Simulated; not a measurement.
**SnSe (Pnma, No. 62): band gap by level of theory**

The reference, 0.91 eV (measured, temperature not stated, no zero-point or thermal correction, compiled measured gap; kind and temperature not stated; as tabulated in Kothakonda et al. (2022), arXiv:2208.02841), is not set against levels without spin–orbit coupling.

| level (code) | value (eV) | cell (Å³/atom) |
|---|---|---|
| LDA | 0.43 | 25.15 |
| PBE+SOC | 0.53 (indirect) | 26.41 |
| PBEsol | 0.48 | 25.88 |
| PBE-D3(BJ) | 0.55 | 26.25 |
| PBE-D4 | 0.56 | 26.30 |
| r²SCAN | 1.15 | 28.28 |
| r²SCAN-D4 | 1.13 | 27.97 |
| r²SCAN+rVV10 | 0.99 | 27.18 |
| PBE0 | 1.76 | 28.28 |

Computed values are for a static lattice. Spin–orbit coupling is included only where a level's name says +SOC; with heavier elements it mostly lowers gaps and can invert bands.  LDA, PBEsol, PBE-D3(BJ), PBE-D4, r²SCAN, r²SCAN-D4, r²SCAN+rVV10, PBE0: the gap is read on the k mesh of the run alone (4×10×8, for PBE0 only 2×6×6) and can be too large by as much as many of the differences between levels: PBE+SOC read in this way on a 4×8×8 mesh would give 0.79 eV, not 0.53 eV. Values are at the level's own equilibrium cell; PBE+SOC at the measured cell; PBE0 at the r²SCAN cell. In at least one of the relaxations with a D3 or D4 term, an interatomic distance lies near a switch of the dispersion term, which can move the cell. Cutoffs and k meshes differ between the levels. The program's density-functional and Hartree–Fock values are scalar-relativistic unless marked +SOC, with PAW data made under PBE.

The program is a code for electronic structure.
